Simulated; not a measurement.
# AlSi₂H₇: one molecule under many settings

Aim: run AlSi₂H₇ under a spread of inputs, and see what each costs and gives.

Method: the settings change from run to run; program: unnamed code, Gaussian basis.

### 1 The relaxed structure

The geometry comes from an earlier relaxation with PBE0-D4 in a triple-zeta def2 set; it is a stationary point, not always the lowest conformer.

10 atoms, charge 0, spin multiplicity 1.

Atoms are counted from 1 here; the program's logs count them from 0.

Bond lengths: Al1–Si2 2.447 Å, Al1–H4 1.588 Å, Al1–H5 1.588 Å, Si2–Si3 2.343 Å, Si2–H6 1.492 Å, Si2–H7 1.492 Å, Si3–H8 1.488 Å, Si3–H9 1.489 Å, Si3–H10 1.489 Å. Angles: Si2–Al1–H4 120.3°, Si2–Al1–H5 120.3°, H4–Al1–H5 119.4°, Al1–Si2–Si3 109.6°, Al1–Si2–H6 112.2°, Al1–Si2–H7 112.2°, Si3–Si2–H6 107.5°, Si3–Si2–H7 107.4°, H6–Si2–H7 107.7°, Si2–Si3–H8 112.0°, Si2–Si3–H9 109.9°, Si2–Si3–H10 109.9°, H8–Si3–H9 108.5°, H8–Si3–H10 108.5°, H9–Si3–H10 107.9°.

### 2 HSE06/def2-SVPD

Set apart from the defaults: relativity set to none.

in.yaml

```yaml
crystal:
  periodic: [false, false, false]
  atoms:
    - {symbol: Al, position_ang: [-1.930657, 0.645703, -0.864367]}
    - {symbol: Si, position_ang: [0.477755, 0.751163, -0.445675]}
    - {symbol: Si, position_ang: [1.112284, -1.017903, 0.953432]}
    - {symbol: H, position_ang: [-2.495519, -0.208329, -2.078278]}
    - {symbol: H, position_ang: [-2.945863, 1.378639, 0.112463]}
    - {symbol: H, position_ang: [0.876919, 2.021220, 0.228839]}
    - {symbol: H, position_ang: [1.273580, 0.634589, -1.702832]}
    - {symbol: H, position_ang: [2.570212, -1.000129, 1.249615]}
    - {symbol: H, position_ang: [0.367723, -0.938239, 2.240409]}
    - {symbol: H, position_ang: [0.776664, -2.317715, 0.309394]}
basis:
  gaussian: {orbitals: def2-SVPD}
hamiltonian: {xc: {name: HSE06}, pseudopotentials: {relativity: none}}
output: {forces: true}
```

Started as:

```bash
$ dft run in.yaml --threads 2 --pin off --events-out ev --progress --plain --max-ram 4352MiB
```

The log of the run, shortened:

```text
Functional definition: HSE06
  name "HSE06"
  cite "Heyd, Scuseria & Ernzerhof, J. Chem. Phys. 118, 8207 (2003) doi:10.1063/1.1564060"
  cite "Krukau, Vydrov, Izmaylov & Scuseria, J. Chem. Phys. 125, 224106 (2006) doi:10.1063/1.2404663"
  cite "Heyd & Scuseria, J. Chem. Phys. 120, 7274 (2004) doi:10.1063/1.1668634"
  cite "Ernzerhof & Perdew, J. Chem. Phys. 109, 3313 (1998) doi:10.1063/1.476928"
  cite "Perdew, Burke & Ernzerhof, Phys. Rev. Lett. 77, 3865 (1996) doi:10.1103/PhysRevLett.77.3865"
  parent pbe
[...]
  # The whole range is PBE's own exchange, as in plane waves. The composition of these papers is wPBEh.
[...]
1225 factors; integrals over basis functions are off by at most 1.0e-3 eV
191 factors; integrals over basis functions are off by at most 8.0e-7 eV
[...]
mean field -22447.95840137 eV, -824.9472554776 hartree, gradient 5.7e-5 eV, S^2 0.000000; 0 other end points of the search recorded, 0 dependent functions left out
[...]
reference -22447.95846143 eV, -824.9472576848 hartree; 24, 24 occupied and 104, 104 virtual orbitals, 1225 factors
Total energy: -22447.95846143 eV, -824.9472576848 hartree
Atom 0 at    -1.930657     0.645703    -0.864367 Å, force    -0.007999     0.002429    -0.003365 eV/Å
Atom 1 at     0.477755     0.751163    -0.445675 Å, force    -0.085283    -0.013861    -0.007365 eV/Å
Atom 2 at     1.112284    -1.017903     0.953432 Å, force    -0.006305     0.017152    -0.013903 eV/Å
Atom 3 at    -2.495519    -0.208329    -2.078278 Å, force    -0.017963    -0.023160    -0.037162 eV/Å
Atom 4 at    -2.945863     1.378639     0.112463 Å, force    -0.031188     0.023102     0.026905 eV/Å
Atom 5 at     0.876919     2.021220     0.228839 Å, force     0.035995     0.112347     0.062184 eV/Å
Atom 6 at     1.273580     0.634589    -1.702832 Å, force     0.071876    -0.012197    -0.111900 eV/Å
Atom 7 at     2.570212    -1.000129     1.249615 Å, force     0.128262     0.005380     0.023276 eV/Å
Atom 8 at     0.367723    -0.938239     2.240409 Å, force    -0.061361     0.004962     0.115270 eV/Å
Atom 9 at     0.776664    -2.317715     0.309394 Å, force    -0.026033    -0.116155    -0.053939 eV/Å
Dipole moment:    -0.017229     0.045631    -0.036311 e Å
```

Run time: 2.7 s. Hardware: 2 threads of Intel Xeon Platinum 8488C, shared host; peak memory 0.31 GiB.

Largest force 0.134 eV/Å, dipole 0.29 D.

### 3 CAM-B3LYP/ANO-RCC-VTZP

Set apart from the defaults: charge +1, multiplicity 2, restricted open-shell orbitals, atoms shaken by 0.08 Å, the search for lower states set to off.

in.yaml

```yaml
crystal:
  periodic: [false, false, false]
  atoms:
    - {symbol: Al, position_ang: [-1.832433, 0.851920, -0.946330]}
    - {symbol: Si, position_ang: [0.512086, 0.670511, -0.292727]}
    - {symbol: Si, position_ang: [1.198571, -1.078860, 1.050965]}
    - {symbol: H, position_ang: [-2.610212, -0.116715, -2.085325]}
    - {symbol: H, position_ang: [-2.966544, 1.370876, 0.263955]}
    - {symbol: H, position_ang: [0.940560, 1.985877, 0.200705]}
    - {symbol: H, position_ang: [1.258872, 0.369570, -1.658423]}
    - {symbol: H, position_ang: [2.632821, -0.901656, 1.198902]}
    - {symbol: H, position_ang: [0.399336, -0.973312, 2.299757]}
    - {symbol: H, position_ang: [0.655183, -2.441643, 0.262270]}
basis:
  gaussian: {orbitals: ANO-RCC-VTZP}
total_charge: 1
magnetization: {spin_polarized: false, initial_magnetization: 1}
hamiltonian: {xc: {name: CAM-B3LYP}}
scf: {lower_state_search: off}
output: {forces: true}
```

The command is unchanged.

The log of the run, shortened:

```text
Functional definition: CAM-B3LYP
  name "CAM-B3LYP"
  cite "Yanai, Tew & Handy, Chem. Phys. Lett. 393, 51 (2004) doi:10.1016/j.cplett.2004.06.011"
  cite "Iikura, Tsuneda, Yanai & Hirao, J. Chem. Phys. 115, 3540 (2001) doi:10.1063/1.1383587"
  cite "Becke, Phys. Rev. A 38, 3098 (1988) doi:10.1103/PhysRevA.38.3098"
  cite "Lee, Yang & Parr, Phys. Rev. B 37, 785 (1988) doi:10.1103/PhysRevB.37.785"
  cite "Vosko, Wilk & Nusair, Can. J. Phys. 58, 1200 (1980) doi:10.1139/p80-159"
[...]
  # Exact exchange under (alpha + beta erf(omega r))/r, Becke's under what is left of 1/r.
[...]
1513 factors; their error is unknown
479 factors; integrals over basis functions are off by at most 3.0e-5 eV
[...]
mean field -22501.63566998 eV, -826.9198587154 hartree, gradient 2.8e-6 eV, S^2 0.750000; 0 other end points of the search recorded, 0 dependent functions left out
[...]
Atom 1 at     0.512086     0.670511    -0.292727 Å, force     3.007324    -0.073215    -1.238414 eV/Å
Atom 2 at     1.198571    -1.078860     1.050965 Å, force    -2.370995    -2.811399    -0.153962 eV/Å
Atom 3 at    -2.610212    -0.116715    -2.085325 Å, force     1.205947     0.811895     0.512001 eV/Å
Atom 4 at    -2.966544     1.370876     0.263955 Å, force     1.516103     0.003684    -0.753468 eV/Å
Atom 5 at     0.940560     1.985877     0.200705 Å, force    -0.292368     0.349783    -0.052487 eV/Å
Atom 6 at     1.258872     0.369570    -1.658423 Å, force    -1.075753     0.566796     0.911102 eV/Å
Atom 7 at     2.632821    -0.901656     1.198902 Å, force     0.401672     0.154506    -0.146651 eV/Å
Atom 8 at     0.399336    -0.973312     2.299757 Å, force     0.388545    -0.005797    -0.083519 eV/Å
Atom 9 at     0.655183    -2.441643     0.262270 Å, force     1.058530     1.956922     1.048575 eV/Å
Dipole moment:    -0.250437     0.391883    -0.249808 e Å
Checks for a lower state left out: stability, starts, cluster_reference, orbital_swaps, neighbouring_geometries, increment
```

It took 16 s on 2 threads of Intel Xeon Platinum 8488C, shared host; peak memory 0.89 GiB.

Largest force 3.956 eV/Å.

### 4 revPBE0/aug-pcseg-2

Set apart from the defaults: atoms shaken by 0.08 Å, the search for lower states set to full.

in.yaml

```yaml
crystal:
  periodic: [false, false, false]
  atoms:
    - {symbol: Al, position_ang: [-1.994959, 0.497267, -0.830382]}
    - {symbol: Si, position_ang: [0.435512, 0.725070, -0.373360]}
    - {symbol: Si, position_ang: [1.073411, -1.058729, 0.927808]}
    - {symbol: H, position_ang: [-2.529406, -0.130238, -2.096018]}
    - {symbol: H, position_ang: [-3.042394, 1.308693, 0.012979]}
    - {symbol: H, position_ang: [0.732242, 2.115000, 0.262892]}
    - {symbol: H, position_ang: [1.257335, 0.714320, -1.758313]}
    - {symbol: H, position_ang: [2.613998, -1.000024, 1.198043]}
    - {symbol: H, position_ang: [0.274013, -0.916182, 2.236111]}
    - {symbol: H, position_ang: [0.864351, -2.380967, 0.268955]}
basis:
  gaussian: {orbitals: aug-pcseg-2}
hamiltonian: {xc: {name: revPBE0}}
scf: {lower_state_search: full}
output: {forces: true}
```

Launched as before.

The log of the run, shortened:

```text
Functional definition: revPBE0
  name "revPBE0"
  cite "Zhang & Yang, Phys. Rev. Lett. 80, 890 (1998) doi:10.1103/PhysRevLett.80.890"
  cite "Adamo & Barone, J. Chem. Phys. 110, 6158 (1999) doi:10.1063/1.478522"
  cite "Perdew, Burke & Ernzerhof, Phys. Rev. Lett. 77, 3865 (1996) doi:10.1103/PhysRevLett.77.3865"
[...]
1457 factors; their error is unknown
[...]
mean field -22461.96208904 eV, -825.4618815074 hartree, gradient 2.1e-5 eV, S^2 0.000000; 0 other end points of the search recorded, 0 dependent functions left out
[...]
reference -22461.96215965 eV, -825.4618841022 hartree; 24, 24 occupied and 287, 287 virtual orbitals, 1457 factors
Total energy: -22461.96215965 eV, -825.4618841022 hartree
Atom 0 at    -1.994959     0.497267    -0.830382 Å, force     0.610232     0.926567     0.523713 eV/Å
Atom 1 at     0.435512     0.725070    -0.373360 Å, force     0.430906     1.050946    -1.516010 eV/Å
Atom 2 at     1.073411    -1.058729     0.927808 Å, force     1.280286     0.011831     1.037751 eV/Å
Atom 3 at    -2.529406    -0.130238    -2.096018 Å, force    -0.339728    -0.736361    -0.956404 eV/Å
Atom 4 at    -3.042394     1.308693     0.012979 Å, force    -0.151891     0.019067     0.340906 eV/Å
Atom 5 at     0.732242     2.115000     0.262892 Å, force    -0.141932    -0.975818    -0.220978 eV/Å
Atom 6 at     1.257335     0.714320    -1.758313 Å, force    -0.789848    -0.051611     1.327196 eV/Å
Atom 7 at     2.613998    -1.000024     1.198043 Å, force    -1.122071    -0.048647     0.022417 eV/Å
Atom 8 at     0.274013    -0.916182     2.236111 Å, force     0.476241    -0.300215    -0.611653 eV/Å
Atom 9 at     0.864351    -2.380967     0.268955 Å, force    -0.252194     0.104241     0.053062 eV/Å
Dipole moment:    -0.055475    -0.104353     0.040320 e Å
```

Run time: 11 s. Hardware: 2 threads of Intel Xeon Platinum 8488C, shared host; peak memory 1.1 GiB.

Largest force 1.894 eV/Å, dipole 0.60 D.

### 5 B2GP-PLYP/pcseg-2

This run has unrestricted orbitals, atoms shaken by 0.03 Å, high accuracy.

in.yaml

```yaml
crystal:
  periodic: [false, false, false]
  atoms:
    - {symbol: Al, position_ang: [-1.927986, 0.655544, -0.948574]}
    - {symbol: Si, position_ang: [0.495859, 0.725401, -0.419804]}
    - {symbol: Si, position_ang: [1.085293, -1.048515, 0.956706]}
    - {symbol: H, position_ang: [-2.477634, -0.222410, -2.071251]}
    - {symbol: H, position_ang: [-2.879858, 1.432996, 0.123207]}
    - {symbol: H, position_ang: [0.871334, 2.034572, 0.194248]}
    - {symbol: H, position_ang: [1.264104, 0.658227, -1.668536]}
    - {symbol: H, position_ang: [2.568815, -0.987830, 1.240293]}
    - {symbol: H, position_ang: [0.365657, -0.953857, 2.238670]}
    - {symbol: H, position_ang: [0.771143, -2.310276, 0.252185]}
basis:
  gaussian: {orbitals: pcseg-2}
magnetization: {spin_polarized: true, initial_magnetization: 0}
hamiltonian: {xc: {name: B2GP-PLYP}}
accuracy: high
output: {forces: true}
```

The command is unchanged.

The log of the run, shortened:

```text
Functional definition: B2GP-PLYP
  name "B2GP-PLYP"
  cite "Karton, Tarnopolsky, Lamère, Schatz & Martin, J. Phys. Chem. A 112, 12868 (2008) doi:10.1021/jp801805p"
  cite "Becke, Phys. Rev. A 38, 3098 (1988) doi:10.1103/PhysRevA.38.3098"
  cite "Lee, Yang & Parr, Phys. Rev. B 37, 785 (1988) doi:10.1103/PhysRevB.37.785"
[...]
3615 factors; integrals over basis functions are off by at most 1.5e-8 eV
[...]
mean field -22448.83977004 eV, -824.9796451787 hartree, gradient 8.4e-8 eV, S^2 0.000000; 0 other end points of the search recorded, 0 dependent functions left out
15 core orbitals not correlated: weight in the atoms' cores, before any rotation towards them, 1.000 or more for the frozen orbitals, at most 0.000 for the correlated occupied ones
reference -22448.83979429 eV, -824.9796460702 hartree; 9, 9 occupied and 176, 176 virtual orbitals, 3615 factors
[...]
Atom 0 at    -1.927986     0.655544    -0.948574 Å, force     0.276218     0.654151     1.308899 eV/Å
Atom 1 at     0.495859     0.725401    -0.419804 Å, force    -0.530333     0.516979    -0.186129 eV/Å
Atom 2 at     1.085293    -1.048515     0.956706 Å, force     0.870137     0.132439     0.050605 eV/Å
Atom 3 at    -2.477634    -0.222410    -2.071251 Å, force    -0.322160    -0.309828    -0.539619 eV/Å
Atom 4 at    -2.879858     1.432996     0.123207 Å, force     0.240226    -0.318374    -0.583895 eV/Å
Atom 5 at     0.871334     2.034572     0.194248 Å, force    -0.075772    -0.255553     0.045525 eV/Å
Atom 6 at     1.264104     0.658227    -1.668536 Å, force     0.224216    -0.146034    -0.189167 eV/Å
Atom 7 at     2.568815    -0.987830     1.240293 Å, force    -0.592233    -0.146528    -0.068213 eV/Å
Atom 8 at     0.365657    -0.953857     2.238670 Å, force    -0.071363    -0.119813     0.014269 eV/Å
Atom 9 at     0.771143    -2.310276     0.252185 Å, force    -0.018936    -0.007441     0.147725 eV/Å
Dipole moment:    -0.079378    -0.006105    -0.090596 e Å
```

Wall time 73 s (2 threads of Intel Xeon Platinum 8488C, shared host); peak memory 1.5 GiB.

Largest force 1.489 eV/Å, dipole 0.58 D, ⟨S²⟩ 0.000.

(Continued in part 2 of 2.)
